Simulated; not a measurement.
We consider chalcopyrite AgInS₂, described by LDA (plane waves, PAW).

Settings: plane-wave cutoff 520 eV, 8×8×8 k mesh, Fermi–Dirac smearing 0.01 eV, no spin polarisation, scalar-relativistic PAW data made under PBE.

Cell (relaxed at this level):

Space group I-42d (No. 122); a = b = 5.727 Å, c = 11.244 Å, α = β = γ = 90.00°

```json
[
 {"atom": "Ag", "site": "4a", "symmetry": "-4..", "x": "0.0000", "y": "0.0000", "z": "0.0000"},
 {"atom": "S", "site": "8d", "symmetry": ".2.", "x": "0.2520", "y": "0.2500", "z": "0.1250"},
 {"atom": "In", "site": "4b", "symmetry": "-4..", "x": "0.0000", "y": "0.0000", "z": "0.5000"}
]
```
(The calculation used a cell of 8 atoms; values per cell refer to that cell.)

What does this level give for the band gap?


- band gap = 0.19 eV

Measured, for comparison: band gap 1.87 eV (temperature not stated, not corrected to a static lattice, direct or pseudo-direct at Γ; as tabulated in Ghosh et al. (2024), arXiv:2401.16805).

Spin–orbit coupling is not included.

The program is a code for electronic structure.
